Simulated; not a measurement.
# C4H7F: single points with varied inputs

How do the results and run time of C4H7F respond when the settings are drawn wide?

Method: the settings change from run to run; program: unnamed code, Gaussian basis.

**1. The molecule**

The structure was relaxed beforehand with PBE0-D4 in a triple-zeta def2 set.

SMILES `C=C(C)CF`, 12 atoms, charge 0, spin multiplicity 1.

Atoms are counted from 1 here; the program's logs count them from 0.

Bond lengths: C1–C2 1.326 Å, C1–H6 1.084 Å, C1–H7 1.082 Å, C2–C3 1.495 Å, C2–C4 1.494 Å, C3–H8 1.095 Å, C3–H9 1.090 Å, C3–H10 1.095 Å, C4–F5 1.375 Å, C4–H11 1.097 Å, C4–H12 1.097 Å. Angles: C2–C1–H6 120.9°, C2–C1–H7 121.2°, H6–C1–H7 117.9°, C1–C2–C3 123.8°, C1–C2–C4 122.0°, C3–C2–C4 114.1°, C2–C3–H8 111.2°, C2–C3–H9 111.1°, C2–C3–H10 111.2°, H8–C3–H9 108.2°, H8–C3–H10 106.8°, H9–C3–H10 108.2°, C2–C4–F5 112.8°, C2–C4–H11 110.2°, C2–C4–H12 110.2°, F5–C4–H11 107.9°, F5–C4–H12 107.9°, H11–C4–H12 107.7°.

**2. r2SCAN/aug-pcseg-2**

Options: atoms shaken by 0.08 Å, D3(BJ) dispersion.

in.yaml

```yaml
crystal:
  periodic: [false, false, false]
  atoms:
    - {symbol: C, position_ang: [-0.130785, 1.520452, 0.047715]}
    - {symbol: C, position_ang: [-0.009931, 0.186859, -0.138165]}
    - {symbol: C, position_ang: [0.852056, -0.469457, 1.001059]}
    - {symbol: C, position_ang: [-0.822191, -0.483745, -0.919677]}
    - {symbol: F, position_ang: [-1.630097, 0.332351, -1.793858]}
    - {symbol: H, position_ang: [0.460093, 2.050757, 1.054858]}
    - {symbol: H, position_ang: [-0.807914, 2.033178, -0.378991]}
    - {symbol: H, position_ang: [0.336397, -1.397878, 1.460720]}
    - {symbol: H, position_ang: [1.434509, -0.025619, 1.586044]}
    - {symbol: H, position_ang: [1.642104, -1.245418, 0.309605]}
    - {symbol: H, position_ang: [-1.442257, -1.446533, -0.534806]}
    - {symbol: H, position_ang: [-0.044792, -1.086693, -1.643264]}
basis:
  gaussian: {orbitals: aug-pcseg-2}
hamiltonian: {xc: {name: r2SCAN}, dispersion: d3bj}
output: {forces: true}
```

Launch:

```bash
$ dft run in.yaml --threads 4 --pin off --events-out ev --progress --plain --max-ram 10444MiB
```

Standard output, cut to the lines that bear on the results:

```text
Warning: the engine holds no damping parameters fitted to this dispersion correction and functional, so the run takes those fitted to r2scan beside the three-body term, which d3bj leaves out (hamiltonian.dispersion, under Limitations)
Functional definition: r2SCAN
  name "r2SCAN"
  cite "Furness, Kaplan, Ning, Perdew & Sun, J. Phys. Chem. Lett. 11, 8208 (2020) doi:10.1021/acs.jpclett.0c02405"
  cite "Furness, Kaplan, Ning, Perdew & Sun, J. Phys. Chem. Lett. 11, 9248 (2020) doi:10.1021/acs.jpclett.0c03077"
  parent r2scan
[...]
1438 factors; their error is unknown
[...]
mean field -6973.61162130 eV, -256.2755001990 hartree, gradient 5.7e-5 eV, S^2 0.000000; 0 other end points of the search recorded, 0 dependent functions left out
[...]
reference -6973.61164542 eV, -256.2755010855 hartree; 20, 20 occupied and 371, 371 virtual orbitals, 1438 factors
Total energy: -6973.67322596 eV, -256.2777641284 hartree
Atom 0 at    -0.130785     1.520452     0.047715 Å, force     6.036800    -2.411392     5.984920 eV/Å
Atom 1 at    -0.009931     0.186859    -0.138165 Å, force     3.888607     5.597740     8.677393 eV/Å
Atom 2 at     0.852056    -0.469457     1.001059 Å, force    -3.880350    -9.486998    -8.953173 eV/Å
Atom 3 at    -0.822191    -0.483745    -0.919677 Å, force    -2.887032    -7.081379    -6.972099 eV/Å
Atom 4 at    -1.630097     0.332351    -1.793858 Å, force     0.754437    -1.112880     1.337587 eV/Å
Atom 5 at     0.460093     2.050757     1.054858 Å, force    -1.654202    -1.509868    -3.404033 eV/Å
Atom 6 at    -0.807914     2.033178    -0.378991 Å, force    -4.477364     3.925004    -3.300863 eV/Å
Atom 7 at     0.336397    -1.397878     1.460720 Å, force     0.292810     1.898518    -0.226362 eV/Å
Atom 8 at     1.434509    -0.025619     1.586044 Å, force     4.255024     4.560535     4.694843 eV/Å
Atom 9 at     1.642104    -1.245418     0.309605 Å, force    -1.528003     2.085303     1.768119 eV/Å
Atom 10 at    -1.442257    -1.446533    -0.534806 Å, force     0.971381     2.583058    -0.369452 eV/Å
Atom 11 at    -0.044792    -1.086693    -1.643264 Å, force    -1.772109     0.952360     0.763120 eV/Å
Dipole moment:     0.160835    -0.291519     0.303178 e Å
```

It took 3.9 s on 4 threads of AMD EPYC 9R45, shared host; peak memory 0.56 GiB.

Largest force 13.610 eV/Å, dipole 2.16 D.

**3. revPBE0/aug-cc-pVTZ**

Options: D4 dispersion.

in.yaml

```yaml
crystal:
  periodic: [false, false, false]
  atoms:
    - {symbol: C, position_ang: [-0.123663, 1.523055, 0.162105]}
    - {symbol: C, position_ang: [0.003761, 0.208531, 0.043176]}
    - {symbol: C, position_ang: [0.894250, -0.623265, 0.908934]}
    - {symbol: C, position_ang: [-0.746611, -0.570548, -0.987019]}
    - {symbol: F, position_ang: [-1.553370, 0.221220, -1.770494]}
    - {symbol: H, position_ang: [0.429842, 2.070068, 0.916562]}
    - {symbol: H, position_ang: [-0.781687, 2.083905, -0.489127]}
    - {symbol: H, position_ang: [0.323299, -1.388061, 1.445993]}
    - {symbol: H, position_ang: [1.413169, -0.007587, 1.643468]}
    - {symbol: H, position_ang: [1.646166, -1.150812, 0.312575]}
    - {symbol: H, position_ang: [-1.381285, -1.324383, -0.503898]}
    - {symbol: H, position_ang: [-0.046672, -1.097123, -1.648275]}
basis:
  gaussian: {orbitals: aug-cc-pVTZ}
hamiltonian: {xc: {name: revPBE0}, dispersion: d4}
```

Launched as before.

Standard output:

```text
Functional definition: revPBE0
  name "revPBE0"
  cite "Zhang & Yang, Phys. Rev. Lett. 80, 890 (1998) doi:10.1103/PhysRevLett.80.890"
  cite "Adamo & Barone, J. Chem. Phys. 110, 6158 (1999) doi:10.1063/1.478522"
  cite "Perdew, Burke & Ernzerhof, Phys. Rev. Lett. 77, 3865 (1996) doi:10.1103/PhysRevLett.77.3865"
  parameter a = 0.25
  parameter kappa = 1.245
  parameter beta = 0.06672455060314922
  exchange = (1 - a)*pbe_x(kappa = kappa, mu = beta*pi^2/3) + a*exact_x
  correlation = pbe_c(beta = beta)
1447 factors; their error is unknown
mean field evaluation 1: about -6968.9769 eV, gradient 6.2e1 eV
mean field evaluation 2: about -6966.7474 eV, gradient 6.6e1 eV
mean field evaluation 4: about -6977.9368 eV, gradient 5.2e0 eV
mean field evaluation 8: about -6977.9995 eV, gradient 2.9e-2 eV
mean field evaluation 16: about -6977.9761 eV, gradient 5.3e-5 eV
mean field -6977.97614498 eV, -256.4358934859 hartree, gradient 5.3e-5 eV, S^2 0.000000; 0 other end points of the search recorded, 0 dependent functions left out
reference -6977.97620602 eV, -256.4358957289 hartree; 20, 20 occupied and 371, 371 virtual orbitals, 1447 factors
Total energy: -6978.45881188 eV, -256.4536311675 hartree
```

Wall time 2.5 s (4 threads of AMD EPYC 9R45, shared host); peak memory 0.98 GiB.

**4. B97/def2-TZVPD**

Options: multiplicity 3.

in.yaml: that of step 3 with these lines changed.

```diff
@@ -16,3 +16,4 @@
 basis:
-  gaussian: {orbitals: aug-cc-pVTZ}
-hamiltonian: {xc: {name: revPBE0}, dispersion: d4}
+  gaussian: {orbitals: def2-TZVPD}
+magnetization: {spin_polarized: true, initial_magnetization: 2}
+hamiltonian: {xc: {name: B97}}
```

Same command.

Standard output, cut to the lines that bear on the results:

```text
Functional definition: B97
  name "B97"
  cite "Becke, J. Chem. Phys. 107, 8554 (1997) doi:10.1063/1.475007"
[...]
      + integral(e_c_pw_opposite_spin*poly(b97_u_opposite, cos0, cos1, cos2))
1250 factors; their error is unknown
[...]
mean field -6974.46093212 eV, -256.3067117961 hartree, gradient 2.6e-5 eV, S^2 2.007167; 0 other end points of the search recorded, 0 dependent functions left out
reference -6974.46098100 eV, -256.3067135923 hartree; 21, 19 occupied and 230, 232 virtual orbitals, 1250 factors
Total energy: -6974.46098100 eV, -256.3067135923 hartree
```

Run time: 5.5 s. Hardware: 4 threads of AMD EPYC 9R45, shared host; peak memory 0.88 GiB.

⟨S²⟩ 2.007.

**5. wB97X-V/aug-pcseg-2**

Set apart from the defaults: charge -1, multiplicity 2, coordinates scaled by 1.12, a grid of angular degree 23.

in.yaml

```yaml
crystal:
  periodic: [false, false, false]
  atoms:
    - {symbol: C, position_ang: [-0.138503, 1.705821, 0.181557]}
    - {symbol: C, position_ang: [0.004212, 0.233555, 0.048357]}
    - {symbol: C, position_ang: [1.001560, -0.698057, 1.018006]}
    - {symbol: C, position_ang: [-0.836205, -0.639014, -1.105462]}
    - {symbol: F, position_ang: [-1.739775, 0.247766, -1.982953]}
    - {symbol: H, position_ang: [0.481423, 2.318476, 1.026550]}
    - {symbol: H, position_ang: [-0.875489, 2.333974, -0.547823]}
    - {symbol: H, position_ang: [0.362094, -1.554629, 1.619512]}
    - {symbol: H, position_ang: [1.582750, -0.008498, 1.840684]}
    - {symbol: H, position_ang: [1.843706, -1.288909, 0.350084]}
    - {symbol: H, position_ang: [-1.547040, -1.483309, -0.564366]}
    - {symbol: H, position_ang: [-0.052273, -1.228778, -1.846068]}
basis:
  gaussian: {orbitals: aug-pcseg-2, final_grid: {core_spheres: 8, valence_spheres: 7, degree: 23}}
total_charge: -1
magnetization: {spin_polarized: true, initial_magnetization: 1}
hamiltonian: {xc: {name: wB97X-V}}
```

Same command.

Standard output, cut to the lines that bear on the results:

```text
Functional definition: wB97X-V
  name "wB97X-V"
  cite "Mardirossian & Head-Gordon, Phys. Chem. Chem. Phys. 16, 9904 (2014) doi:10.1039/C3CP54374A"
  cite "Becke, J. Chem. Phys. 107, 8554 (1997) doi:10.1063/1.475007"
  cite "Vydrov & Van Voorhis, J. Chem. Phys. 133, 244103 (2010) doi:10.1063/1.3521275"
[...]
      + integral(e_c_pw_opposite_spin*poly(b97_u_opposite, cos0, cos1)) + vv10(b, c)
1438 factors; their error is unknown
711 factors; integrals over basis functions are off by at most 2.5e-5 eV
[...]
a density is far from that of the atoms, so the factors are made again for it
2437 factors; integrals over basis functions are off by at most 6.0e-4 eV
718 factors; integrals over basis functions are off by at most 2.5e-5 eV
mean field -6975.24271770 eV, -256.3354418861 hartree, gradient 1.5e-5 eV, S^2 0.750174; 0 other end points of the search recorded, 0 dependent functions left out
reference -6975.24272071 eV, -256.3354419966 hartree; 21, 20 occupied and 370, 371 virtual orbitals, 2437 factors
Total energy: -6975.24272071 eV, -256.3354419966 hartree
```

It took 60 s on 4 threads of AMD EPYC 9R45, shared host; peak memory 3.4 GiB.

⟨S²⟩ 0.750.

**6. B97M-V/cc-pVTZ**

This run has density fitting with cc-pVTZ-jkfit, the search for lower states set to light.

in.yaml

```yaml
crystal:
  periodic: [false, false, false]
  atoms:
    - {symbol: C, position_ang: [-0.123663, 1.523055, 0.162105]}
    - {symbol: C, position_ang: [0.003761, 0.208531, 0.043176]}
    - {symbol: C, position_ang: [0.894250, -0.623265, 0.908934]}
    - {symbol: C, position_ang: [-0.746611, -0.570548, -0.987019]}
    - {symbol: F, position_ang: [-1.553370, 0.221220, -1.770494]}
    - {symbol: H, position_ang: [0.429842, 2.070068, 0.916562]}
    - {symbol: H, position_ang: [-0.781687, 2.083905, -0.489127]}
    - {symbol: H, position_ang: [0.323299, -1.388061, 1.445993]}
    - {symbol: H, position_ang: [1.413169, -0.007587, 1.643468]}
    - {symbol: H, position_ang: [1.646166, -1.150812, 0.312575]}
    - {symbol: H, position_ang: [-1.381285, -1.324383, -0.503898]}
    - {symbol: H, position_ang: [-0.046672, -1.097123, -1.648275]}
basis:
  gaussian: {orbitals: cc-pVTZ, fitting: {mean_field: cc-pVTZ-jkfit}}
hamiltonian: {xc: {name: B97M-V}}
scf: {lower_state_search: light}
output: {forces: true}
```

The command is unchanged.

Standard output, cut to the lines that bear on the results:

```text
Functional definition: B97M-V
  name "B97M-V"
  cite "Mardirossian & Head-Gordon, J. Chem. Phys. 142, 074111 (2015) doi:10.1063/1.4907719"
  cite "Becke, J. Chem. Phys. 107, 8554 (1997) doi:10.1063/1.475007"
  cite "Vydrov & Van Voorhis, J. Chem. Phys. 133, 244103 (2010) doi:10.1063/1.3521275"
  # Of w^i u^j: cxij and so on, Table III.
[...]
  gx(w, u) = cx00 + cx01*u + cx02*u^2 + (cx10 + cx11*u)*w
  gss(w, u) = css00 + css02*u^2 + css10*w + (css32*w^3 + css42*w^4)*u^2
  gos(w, u) = cos00 + cos01*u + cos03*u^3 + cos10*w + cos32*w^3*u^2
[...]
      + integral(e_c_pw_mod_opposite_spin*gos(b97_w_opposite, b97_u_opposite)) + vv10(b, c)
605 factors; integrals over basis functions are off by at most 8.2e-1 eV
[...]
mean field -6980.16981807 eV, -256.5165094850 hartree, gradient 3.0e-5 eV, S^2 0.000000; 0 other end points of the search recorded, 0 dependent functions left out
[...]
Atom 2 at     0.894250    -0.623265     0.908934 Å, force     0.031923    -0.021540     0.032793 eV/Å
Atom 3 at    -0.746611    -0.570548    -0.987019 Å, force     0.105670    -0.161718     0.091482 eV/Å
Atom 4 at    -1.553370     0.221220    -1.770494 Å, force     0.016719     0.031616     0.026670 eV/Å
Atom 5 at     0.429842     2.070068     0.916562 Å, force    -0.119933    -0.113043    -0.161871 eV/Å
Atom 6 at    -0.781687     2.083905    -0.489127 Å, force     0.152251    -0.121389     0.151909 eV/Å
Atom 7 at     0.323299    -1.388061     1.445993 Å, force     0.120666     0.125693    -0.101393 eV/Å
Atom 8 at     1.413169    -0.007587     1.643468 Å, force    -0.101800    -0.129312    -0.146335 eV/Å
Atom 9 at     1.646166    -1.150812     0.312575 Å, force    -0.139916     0.078101     0.122246 eV/Å
Atom 10 at    -1.381285    -1.324383    -0.503898 Å, force     0.131384     0.113722    -0.102525 eV/Å
Atom 11 at    -0.046672    -1.097123    -1.648275 Å, force    -0.138687     0.068744     0.129080 eV/Å
Dipole moment:     0.220532    -0.247777     0.207420 e Å
```

Run time: 2.8 s. Hardware: 4 threads of AMD EPYC 9R45, shared host.

Largest force 0.247 eV/Å, dipole 1.88 D.

(Continued in part 2 of 2.)
